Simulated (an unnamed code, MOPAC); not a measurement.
## How well does each level of theory give the band gap of rock-salt SrO?

Reference value: 5.63 eV (measured, zero-point renormalisation of 326 meV (computed, non-adiabatic AHC, without the lattice-expansion part) added back here to the 80 K gap 5.3 eV; inputs from Miglio et al. (2020), arXiv:2011.12765).

Task: What do PM6 semi-empirical Hartree-Fock (MOPAC), LDA+SOC, BLYP, LC-ωPBE give, and how far is each from the reference?

Result: 
```json
[
 {"level (code)": "PM6 semi-empirical Hartree-Fock (MOPAC)", "value (eV)": "2.86", "cell (Å³/atom)": "22.30", "error (eV)": "-2.77"},
 {"level (code)": "LDA+SOC (unnamed code)", "value (eV)": "3.14 (indirect)", "cell (Å³/atom)": "17.17", "error (eV)": "-2.49"},
 {"level (code)": "BLYP (unnamed code)", "value (eV)": "3.46", "cell (Å³/atom)": "17.17", "error (eV)": "-2.17"},
 {"level (code)": "LC-ωPBE (unnamed code)", "value (eV)": "10.18", "cell (Å³/atom)": "17.10", "error (eV)": "+4.55"}
]
```

Leaving aside PM6 semi-empirical Hartree-Fock (MOPAC) (doubt noted below): All these levels miss by at least 2.17 eV, so none is called best. Every ranked level misses the reference by more than 0.3 eV. Even the nearest is off by 2.17 eV.

Density-functional gaps are differences of (generalised) Kohn–Sham levels of a static lattice; semilocal ones lie below quasiparticle gaps as a rule. Measured gaps hold zero-point and thermal shifts unless a correction is named. Levels without +SOC have no spin–orbit coupling; where heavier elements are present it shifts gaps, mostly down, and can invert bands.  PM6 semi-empirical Hartree-Fock (MOPAC): the gap is read on the k mesh or supercell of the run alone and can be too large. PM6 semi-empirical Hartree-Fock (MOPAC): the cell moved over 20 % in volume from its start. PM6 semi-empirical Hartree-Fock (MOPAC): the method was fitted mainly to molecules. PM6 semi-empirical Hartree-Fock (MOPAC): gaps of these semi-empirical methods are Hartree–Fock-like level differences, and their formation enthalpies are fitted 298 K values. Values are at the level's own relaxed cell; LDA+SOC at the measured cell; BLYP at the measured cell. Cutoffs and k meshes differ between the levels. The unnamed code's density-functional and Hartree–Fock values are scalar-relativistic unless marked +SOC, with PAW data made under PBE.

Differences are worked out from the printed values.

The unnamed code is an electronic-structure program.
